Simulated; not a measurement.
# BSiCl (singlet): PBE, r2SCAN, PBE0, B3LYP, wB97M-V, B2PLYP, RKS PBE0 over vertical spin and charge gaps and displaced geometries, cc-pVDZ, part 2 of 4

Gaussian basis; cc-pVDZ, all electrons in the functionals, frozen cores in the correlation of double hybrids and RPA.

### 11 PBE0, charge 0, singlet

Input file in.yaml:

```yaml
crystal:
  periodic: [false, false, false]
  atoms:
    - {symbol: Cl, position_ang: [0.000000, 0.000000, 1.755629]}
    - {symbol: B, position_ang: [0.000000, 0.000000, 0.070266]}
    - {symbol: Si, position_ang: [0.000000, 0.000000, -1.825895]}
basis:
  gaussian: {orbitals: cc-pVDZ}
magnetization: {spin_polarized: true, initial_magnetization: 0}
hamiltonian: {xc: {name: PBE0}}
output: {forces: true, orbitals: {seedname: orbitals}}
```

Launch:

```bash
dft run in.yaml --threads 1 --pin off --events-out ev --progress --plain --max-ram 2393MiB
```

Standard output:

```text
Functional definition: PBE0
  name "PBE0"
  cite "Adamo & Barone, J. Chem. Phys. 110, 6158 (1999) doi:10.1063/1.478522"
  cite "Perdew, Burke & Ernzerhof, Phys. Rev. Lett. 77, 3865 (1996) doi:10.1103/PhysRevLett.77.3865"
  parent pbe
  parameter a = 0.25
  parameter kappa = 0.804
  parameter beta = 0.06672455060314922
  exchange = (1 - a)*pbe_x(kappa = kappa, mu = beta*pi^2/3) + a*exact_x
  correlation = pbe_c(beta = beta)
512 factors; integrals over basis functions are off by at most 1.1e-3 eV
mean field evaluation 1: about -21064.5060 eV, gradient 9.3e0 eV
mean field evaluation 2: about -21063.9998 eV, gradient 1.2e1 eV
mean field evaluation 4: about -21065.1338 eV, gradient 5.4e-1 eV
mean field evaluation 8: about -21065.2097 eV, gradient 2.3e-2 eV
mean field evaluation 16: about -21065.3290 eV, gradient 7.6e-1 eV
mean field evaluation 32: about -21065.9207 eV, gradient 1.8e-2 eV
mean field evaluation 64: about -21065.2097 eV, gradient 3.0e-4 eV
mean field -21065.92077054 eV, -774.1583093235 hartree, gradient 6.0e-5 eV, S^2 1.006875; 5 other end points of the search recorded, 0 dependent functions left out
the calculation of the forces begins
reference -21065.92079119 eV, -774.1583100824 hartree; 18, 18 occupied and 32, 32 virtual orbitals, 512 factors
Total energy: -21065.92079119 eV, -774.1583100824 hartree
Atom 0 at     0.000000     0.000000     1.755629 Å, force    -0.000000    -0.000000     0.600708 eV/Å
Atom 1 at     0.000000     0.000000     0.070266 Å, force    -0.000000    -0.000000    -0.504825 eV/Å
Atom 2 at     0.000000     0.000000    -1.825895 Å, force     0.000000     0.000000    -0.095882 eV/Å
Dipole moment:    -0.000000    -0.000000     0.251250 e Å
```

Run time: 41 s. Hardware: 1 thread of Intel Xeon at 2.50GHz, shared host.

From the report: ⟨S²⟩ of the determinant 1.007 (pure singlet: 0.00). The determinant is far from a pure spin state, so its energy mixes those of several spin states (harmless only where they are near-degenerate, as at dissociation).

Orbitals, density, ELF and potential are computed afterwards from the orbital file.

Frontier orbitals at PBE0/cc-pVDZ (alpha spin), with the share of their density that lies nearest to each atom:

```
orbital  energy (eV)                     lies on
   HOMO        -6.10  Si3 56 %; B2 35 %; Cl1 9 %
   LUMO        -3.32  Si3 56 %; B2 37 %; Cl1 7 %
```

ELF in a plane through or near 3 of the atoms.

Ten even steps from '0' (0.00) to '9' (0.98):
```
0000000000000000000000000000
0000011111111000000000000000
0001244432112110001111000000
0014567654333310013443100000
0025778764334421124554210000
0137899875556532346776420000
0259999755578753578888631000
0379998101588644788888742000
1489994352288113863228752000
1589983785185273855827752000
1589983776185373855827752000
1489994462288103862228752000
0379998211588634777788742000
0259999755578743568888631000
0137899875556532346776420000
0015778764334421124554210000
0014567654333310013443100000
0001244432112110001111000000
0000011111111000000000000000
0000000000000000000000000000
```
The map spans 8.9 Å across and 5.2 Å up, centred on the molecule. Atoms in the plane (x, y in Å): Cl1 (1.8, 0.0), B2 (0.1, 0.0), Si3 (-1.8, 0.0).

On the surface of density 0.002 e/bohr³ the electrostatic potential runs from -0.34 V near Si3 to 0.80 V near Cl1.

The spin density lies nearest to Si3 58 % (both signs); B2 36 % (both signs).

### 12 PBE0, charge 0, triplet

Changes to in.yaml since step 11:

```diff
@@ -8,3 +8,3 @@
   gaussian: {orbitals: cc-pVDZ}
-magnetization: {spin_polarized: true, initial_magnetization: 0}
+magnetization: {spin_polarized: true, initial_magnetization: 2}
 hamiltonian: {xc: {name: PBE0}}
```

Launched as before.

Standard output:

```text
Functional definition: PBE0
  name "PBE0"
  cite "Adamo & Barone, J. Chem. Phys. 110, 6158 (1999) doi:10.1063/1.478522"
  cite "Perdew, Burke & Ernzerhof, Phys. Rev. Lett. 77, 3865 (1996) doi:10.1103/PhysRevLett.77.3865"
  parent pbe
  parameter a = 0.25
  parameter kappa = 0.804
  parameter beta = 0.06672455060314922
  exchange = (1 - a)*pbe_x(kappa = kappa, mu = beta*pi^2/3) + a*exact_x
  correlation = pbe_c(beta = beta)
512 factors; integrals over basis functions are off by at most 1.1e-3 eV
mean field evaluation 1: about -21065.2499 eV, gradient 1.0e1 eV
mean field evaluation 2: about -21064.7721 eV, gradient 1.3e1 eV
mean field evaluation 4: about -21066.0657 eV, gradient 5.7e-1 eV
mean field evaluation 8: about -21066.1513 eV, gradient 3.7e-2 eV
mean field evaluation 16: about -21066.1513 eV, gradient 5.6e-6 eV
mean field -21066.15134975 eV, -774.1667829532 hartree, gradient 5.6e-6 eV, S^2 2.009744; 0 other end points of the search recorded, 0 dependent functions left out
the calculation of the forces begins
reference -21066.15137116 eV, -774.1667837400 hartree; 19, 17 occupied and 31, 33 virtual orbitals, 512 factors
Total energy: -21066.15137116 eV, -774.1667837400 hartree
Atom 0 at     0.000000     0.000000     1.755629 Å, force     0.000000    -0.000000     0.620506 eV/Å
Atom 1 at     0.000000     0.000000     0.070266 Å, force    -0.000000     0.000000    -0.598256 eV/Å
Atom 2 at     0.000000     0.000000    -1.825895 Å, force     0.000000    -0.000000    -0.022250 eV/Å
Dipole moment:    -0.000000    -0.000000     0.249807 e Å
```

Run time: 9.5 s. Hardware: 1 thread of Intel Xeon at 2.50GHz, shared host.

From the report: ⟨S²⟩ of the determinant 2.010 (pure triplet: 2.00).

From charge 0, singlet: -5.3 kcal/mol.

Orbitals, density, ELF and potential are computed afterwards from the orbital file.

Frontier orbitals at PBE0/cc-pVDZ (alpha spin), with the share of their density that lies nearest to each atom:

```
orbital  energy (eV)                      lies on
 HOMO-1        -6.30   Si3 56 %; B2 34 %; Cl1 9 %
   HOMO        -6.30   Si3 56 %; B2 34 %; Cl1 9 %
   LUMO        -1.10  Si3 47 %; B2 43 %; Cl1 10 %
```

ELF in a plane through or near 3 of the atoms.

Ten even steps from '0' (0.00) to '9' (0.98):
```
0000000000000000000000000000
0000011111111000000000000000
0001234432212100001111000000
0014567654333310013443100000
0025778764334421124554210000
0147899875556532346776420000
0259999755578743578888631000
1479998101588644788888742000
1589994352288113863228752000
1589983785185273855827752000
1589983776185373855827752000
1589994462288103862228752000
1479998211588634777788742000
0259999755578743568888631000
0147899875556532346776420000
0015778764334421124554210000
0014567654333310013443100000
0001234432112100001111000000
0000011111111000000000000000
0000000000000000000000000000
```
The map spans 8.9 Å across and 5.2 Å up, centred on the molecule. Atoms in the plane (x, y in Å): Cl1 (1.8, 0.0), B2 (0.1, 0.0), Si3 (-1.8, 0.0).

log10 of the density (e/Å³) in the same plane.

Ten even steps from ' ' (-4.0) to '@' (1.9):
```
      ....::::::::::::::::::::............              
    ..::::::::--------::::::::::::::::::::::....        
  ..::::----------------------------------::::....      
....::------================--------======----::::      
..::::----==================================----::..    
..::----====++++++++++++++++======++++++++====--::..    
::::--====++++++++++++++++++++++++********++====--::..  
::----==++++++************************##****++==--::..  
::----==++++**##%%##********##****####%%##**++====::..  
::----==++++**@@@@%%******##%%##**##%%@@%%**++++==::..  
::----==++++**@@@@%%******%%@@##**##@@@@%%**++++==::..  
::----==++++**##%%##**************########**++====::..  
::----==++++++************************##****++==--::..  
::::--====++++++++++++++++++++++++********++====--::..  
..::----====++++++++++++++++======++++++++====--::..    
..::::----==================================----::..    
....::------================------========----::::      
  ..::::----------------------------------::::....      
    ..::::::::--------::::::::::::::::::::......        
      ....::::::::::::::::::::............              
```
The map spans 8.9 Å across and 5.2 Å up, centred on the molecule. Atoms in the plane (x, y in Å): Cl1 (1.8, 0.0), B2 (0.1, 0.0), Si3 (-1.8, 0.0).

On the surface of density 0.002 e/bohr³ the electrostatic potential runs from -0.36 V near Si3 to 0.79 V near Cl1.

The spin density lies nearest to Si3 57 %; B2 38 %.

### 13 PBE0, charge 1, doublet

Changes to in.yaml since step 12:

```diff
@@ -8,3 +8,4 @@
   gaussian: {orbitals: cc-pVDZ}
-magnetization: {spin_polarized: true, initial_magnetization: 2}
+total_charge: 1
+magnetization: {spin_polarized: true, initial_magnetization: 1}
 hamiltonian: {xc: {name: PBE0}}
```

Same command.

Standard output:

```text
Functional definition: PBE0
  name "PBE0"
  cite "Adamo & Barone, J. Chem. Phys. 110, 6158 (1999) doi:10.1063/1.478522"
  cite "Perdew, Burke & Ernzerhof, Phys. Rev. Lett. 77, 3865 (1996) doi:10.1103/PhysRevLett.77.3865"
  parent pbe
  parameter a = 0.25
  parameter kappa = 0.804
  parameter beta = 0.06672455060314922
  exchange = (1 - a)*pbe_x(kappa = kappa, mu = beta*pi^2/3) + a*exact_x
  correlation = pbe_c(beta = beta)
512 factors; integrals over basis functions are off by at most 1.1e-3 eV
mean field evaluation 1: about -21054.5744 eV, gradient 2.0e1 eV
mean field evaluation 2: about -21051.7437 eV, gradient 2.8e1 eV
mean field evaluation 4: about -21057.5267 eV, gradient 3.6e0 eV
mean field evaluation 8: about -21057.6880 eV, gradient 1.3e-1 eV
mean field evaluation 16: about -21057.6882 eV, gradient 3.1e-5 eV
mean field -21057.68820121 eV, -773.8557679808 hartree, gradient 3.7e-6 eV, S^2 0.754618; 1 other end points of the search recorded, 0 dependent functions left out
the calculation of the forces begins
reference -21057.68822148 eV, -773.8557687256 hartree; 18, 17 occupied and 32, 33 virtual orbitals, 512 factors
Total energy: -21057.68822148 eV, -773.8557687256 hartree
Atom 0 at     0.000000     0.000000     1.755629 Å, force     0.000000     0.000000    -1.457083 eV/Å
Atom 1 at     0.000000     0.000000     0.070266 Å, force    -0.000000     0.000000     3.873718 eV/Å
Atom 2 at     0.000000     0.000000    -1.825895 Å, force     0.000000    -0.000000    -2.416634 eV/Å
Dipole moment:    -0.000000    -0.000000    -0.562646 e Å
```

Wall time 12 s (1 thread of Intel Xeon at 2.50GHz, shared host).

From the report: ⟨S²⟩ of the determinant 0.755 (pure doublet: 0.75).

From charge 0, singlet: +189.8 kcal/mol.

### 14 PBE0, displaced geometry v1

Input file in.yaml:

```yaml
crystal:
  periodic: [false, false, false]
  atoms:
    - {symbol: Cl, position_ang: [-0.015433, -0.009008, 1.777269]}
    - {symbol: B, position_ang: [-0.016266, -0.025151, 0.080753]}
    - {symbol: Si, position_ang: [0.031698, 0.034159, -1.858022]}
basis:
  gaussian: {orbitals: cc-pVDZ}
magnetization: {spin_polarized: true, initial_magnetization: 0}
hamiltonian: {xc: {name: PBE0}}
output: {forces: true, orbitals: {seedname: orbitals}}
```

The command is unchanged.

Standard output:

```text
Functional definition: PBE0
  name "PBE0"
  cite "Adamo & Barone, J. Chem. Phys. 110, 6158 (1999) doi:10.1063/1.478522"
  cite "Perdew, Burke & Ernzerhof, Phys. Rev. Lett. 77, 3865 (1996) doi:10.1103/PhysRevLett.77.3865"
  parent pbe
  parameter a = 0.25
  parameter kappa = 0.804
  parameter beta = 0.06672455060314922
  exchange = (1 - a)*pbe_x(kappa = kappa, mu = beta*pi^2/3) + a*exact_x
  correlation = pbe_c(beta = beta)
512 factors; integrals over basis functions are off by at most 1.0e-3 eV
mean field evaluation 1: about -21064.5866 eV, gradient 8.6e0 eV
mean field evaluation 2: about -21064.1024 eV, gradient 1.2e1 eV
mean field evaluation 4: about -21065.1345 eV, gradient 5.2e-1 eV
mean field evaluation 8: about -21065.2081 eV, gradient 2.0e-2 eV
mean field evaluation 16: about -21065.2081 eV, gradient 1.4e-5 eV
mean field evaluation 32: about -21065.9105 eV, gradient 3.8e-6 eV
mean field evaluation 64: about -21065.2081 eV, gradient 7.0e-4 eV
mean field -21065.91051650 eV, -774.1579324943 hartree, gradient 2.2e-10 eV, S^2 1.006997; 8 other end points of the search recorded, 0 dependent functions left out
the calculation of the forces begins
reference -21065.91053717 eV, -774.1579332538 hartree; 18, 18 occupied and 32, 32 virtual orbitals, 512 factors
Total energy: -21065.91053717 eV, -774.1579332538 hartree
Atom 0 at    -0.015433    -0.009008     1.777269 Å, force    -0.018619    -0.027297     0.263318 eV/Å
Atom 1 at    -0.016266    -0.025151     0.080753 Å, force     0.052003     0.074370    -0.949622 eV/Å
Atom 2 at     0.031698     0.034159    -1.858022 Å, force    -0.033384    -0.047073     0.686304 eV/Å
Dipole moment:    -0.003259    -0.003136     0.234102 e Å
```

Run time: 40 s. Hardware: 1 thread of Intel Xeon at 2.50GHz, shared host.

From the report: ⟨S²⟩ of the determinant 1.007 (pure singlet: 0.00). The determinant is far from a pure spin state, so its energy mixes those of several spin states (harmless only where they are near-degenerate, as at dissociation).

From charge 0, singlet: +0.2 kcal/mol.

### 15 PBE0, displaced geometry v2

Input file in.yaml:

```yaml
crystal:
  periodic: [false, false, false]
  atoms:
    - {symbol: Cl, position_ang: [0.084376, 0.005225, 1.750627]}
    - {symbol: B, position_ang: [-0.080498, 0.013599, 0.076857]}
    - {symbol: Si, position_ang: [-0.003878, -0.018825, -1.827484]}
basis:
  gaussian: {orbitals: cc-pVDZ}
magnetization: {spin_polarized: true, initial_magnetization: 0}
hamiltonian: {xc: {name: PBE0}}
output: {forces: true, orbitals: {seedname: orbitals}}
```

Same command.

Standard output:

```text
Functional definition: PBE0
  name "PBE0"
  cite "Adamo & Barone, J. Chem. Phys. 110, 6158 (1999) doi:10.1063/1.478522"
  cite "Perdew, Burke & Ernzerhof, Phys. Rev. Lett. 77, 3865 (1996) doi:10.1103/PhysRevLett.77.3865"
  parent pbe
  parameter a = 0.25
  parameter kappa = 0.804
  parameter beta = 0.06672455060314922
  exchange = (1 - a)*pbe_x(kappa = kappa, mu = beta*pi^2/3) + a*exact_x
  correlation = pbe_c(beta = beta)
512 factors; integrals over basis functions are off by at most 1.0e-3 eV
mean field evaluation 1: about -21064.4987 eV, gradient 9.3e0 eV
mean field evaluation 2: about -21063.9757 eV, gradient 1.2e1 eV
mean field evaluation 4: about -21065.1233 eV, gradient 5.7e-1 eV
mean field evaluation 8: about -21065.1997 eV, gradient 2.4e-2 eV
mean field evaluation 16: about -21065.3184 eV, gradient 7.6e-1 eV
mean field evaluation 32: about -21065.9056 eV, gradient 3.7e-8 eV
mean field evaluation 64: about -21065.1997 eV, gradient 9.7e-4 eV
mean field evaluation 96: about -21065.9056 eV, gradient 5.3e-6 eV
mean field -21065.90559819 eV, -774.1577517499 hartree, gradient 1.4e-10 eV, S^2 1.007269; 8 other end points of the search recorded, 0 dependent functions left out
the calculation of the forces begins
reference -21065.90561883 eV, -774.1577525084 hartree; 18, 18 occupied and 32, 32 virtual orbitals, 512 factors
Total energy: -21065.90561883 eV, -774.1577525084 hartree
Atom 0 at     0.084376     0.005225     1.750627 Å, force    -0.037746     0.013682     0.722752 eV/Å
Atom 1 at    -0.080498     0.013599     0.076857 Å, force     0.136747    -0.030261    -0.803573 eV/Å
Atom 2 at    -0.003878    -0.018825    -1.827484 Å, force    -0.099002     0.016580     0.080821 eV/Å
Dipole moment:     0.004259     0.002023     0.253696 e Å
```

It took 84 s on 1 thread of Intel Xeon at 2.50GHz, shared host.

From the report: ⟨S²⟩ of the determinant 1.007 (pure singlet: 0.00). The determinant is far from a pure spin state, so its energy mixes those of several spin states (harmless only where they are near-degenerate, as at dissociation).

From charge 0, singlet: +0.3 kcal/mol.

### 16 B3LYP, charge 0, singlet

Input file in.yaml:

```yaml
crystal:
  periodic: [false, false, false]
  atoms:
    - {symbol: Cl, position_ang: [0.000000, 0.000000, 1.755629]}
    - {symbol: B, position_ang: [0.000000, 0.000000, 0.070266]}
    - {symbol: Si, position_ang: [0.000000, 0.000000, -1.825895]}
basis:
  gaussian: {orbitals: cc-pVDZ}
magnetization: {spin_polarized: true, initial_magnetization: 0}
hamiltonian: {xc: {name: B3LYP}}
```

Same command.

Standard output, shortened:

```text
Functional definition: B3LYP
  name "B3LYP"
  cite "Stephens, Devlin, Chabalowski & Frisch, J. Phys. Chem. 98, 11623 (1994) doi:10.1021/j100096a001"
  cite "Becke, Phys. Rev. A 38, 3098 (1988) doi:10.1103/PhysRevA.38.3098"
  cite "Lee, Yang & Parr, Phys. Rev. B 37, 785 (1988) doi:10.1103/PhysRevB.37.785"
  cite "Vosko, Wilk & Nusair, Can. J. Phys. 58, 1200 (1980) doi:10.1139/p80-159"
[...]
512 factors; integrals over basis functions are off by at most 1.1e-3 eV
[...]
mean field -21075.21504454 eV, -774.4998675929 hartree, gradient 4.6e-5 eV, S^2 1.004868; 5 other end points of the search recorded, 0 dependent functions left out
reference -21075.21524180 eV, -774.4998748422 hartree; 18, 18 occupied and 32, 32 virtual orbitals, 512 factors
Total energy: -21075.21524180 eV, -774.4998748422 hartree
```

Run time: 38 s. Hardware: 1 thread of Intel Xeon at 2.50GHz, shared host.

From the report: ⟨S²⟩ of the determinant 1.005 (pure singlet: 0.00). The determinant is far from a pure spin state, so its energy mixes those of several spin states (harmless only where they are near-degenerate, as at dissociation).

(Continued in part 3 of 4.)
